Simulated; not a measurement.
fcc Sr, relaxed (plane waves) with several semilocal functionals. Each gives its own volume and its own bulk modulus:

```csv
level,V0 (Å³/atom),bulk modulus B0 (GPa),ln V0,ln B0
LDA,48.594,13.97,3.8835,2.6369
PBEsol,51.926,12.41,3.9498,2.5185
PBE,54.810,11.60,4.0039,2.4510
BLYP,56.139,10.52,4.0278,2.3533
revPBE,57.487,10.81,4.0516,2.3805
RPBE,58.333,10.67,4.0662,2.3674
```

Q: Fit a straight line to ln B0 against ln V0. What does it predict for PBE-D3(BJ), whose volume is 52.184 Å³/atom?

A: With x = ln V0 and y = ln B0: means 3.99713 and 2.45127; Σ(Δx Δy) = -0.03693, Σ(Δx²) = 0.02388, so the slope is -1.55. At x = 3.9548 the line gives y = 2.45127 + (-1.55) × (3.9548 − 3.99713) = 2.5169, or 12.39 GPa. The run with PBE-D3(BJ) gives 12.39 GPa, +0.0 % from the line. The rows used scatter about it by up to 4.9 %, while the largest value lies 33 % above the smallest. For comparison, PBE's own equation of state has B′ = 3.4, the slope −d ln B/d ln V at a fixed functional; the two needn't agree, since functionals also differ at one volume.

Measured: 12.5 GPa (measured, corrected for temperature and zero-point phonon effects, our sources range from 12.0 to 12.5; as tabulated in Levämäki et al. (2014), arXiv:1402.3671).

The program's density-functional and Hartree–Fock values are scalar-relativistic unless marked +SOC, with PAW data made under PBE.

The program is a first-principles code.
